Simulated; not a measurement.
**2H WSe2: properties by level of theory**

Reference values: lattice constant a 3.282 Å (measured, 300 K, not corrected to a static lattice; as tabulated in arXiv:1605.07067); lattice parameter c 12.96 Å (measured, 300 K, no zero-point or thermal correction; as tabulated in arXiv:1605.07067).

```json
[
 {"level (code)": "PBE", "lattice parameter a (Å)": "3.321", "c axis length (Å)": "(withheld)"},
 {"level (code)": "PBEsol+SOC", "lattice parameter a (Å)": "3.270", "c axis length (Å)": "13.218"},
 {"level (code)": "revPBE", "lattice parameter a (Å)": "3.341", "c axis length (Å)": "18.8 (layers hardly bound)"},
 {"level (code)": "r²SCAN-D4", "lattice parameter a (Å)": "3.303", "c axis length (Å)": "13.222"},
 {"level (code)": "PBE0-D4", "lattice parameter a (Å)": "(withheld)", "c axis length (Å)": "12.780"}
]
```

### Question
Some entries are withheld; supply them.

### Answer

- PBE, c axis length (Å): about 15.1 (rough, since the minimum is shallow)
- PBE0-D4, lattice parameter a (Å): 3.249

Differences from the reference values (errors of the level alone only where the reference is corrected to a static lattice):

```json
[
 {"level": "PBE", "lattice constant a (%)": "+1.19", "lattice parameter c (%)": "+16.6"},
 {"level": "PBEsol+SOC", "lattice constant a (%)": "-0.37", "lattice parameter c (%)": "+1.99"},
 {"level": "revPBE", "lattice constant a (%)": "+1.80", "lattice parameter c (%)": "+45"},
 {"level": "r²SCAN-D4", "lattice constant a (%)": "+0.64", "lattice parameter c (%)": "+2.02"},
 {"level": "PBE0-D4", "lattice constant a (%)": "-1.01", "lattice parameter c (%)": "-1.39"}
]
```

Nearest: lattice constant a, not ranked (reference at room or unstated temperature); lattice parameter c, not ranked (reference at room or unstated temperature).

Caveats: for a layered or molecular solid the relaxed cell lies over 5 % above the published volume, where the minimum can be shallow (PBE, revPBE); revPBE without a dispersion term hardly binds the layers, so its c shows where the relaxation stopped, not a firm layer spacing; the cell comes from a level without a dispersion term, which matters for the spacing of layers, chains or molecules (PBE, PBEsol+SOC, revPBE). The program's density-functional and Hartree–Fock values are scalar-relativistic unless marked +SOC, with PAW data made under PBE.

The crystal itself was run without spin with PBE, revPBE, r²SCAN-D4; a magnetic state was not tried in these runs.

Differences are worked out from the printed values, except that of PBE's c, which comes from the unrounded length.

Static lattice: no zero-point or thermal effects.
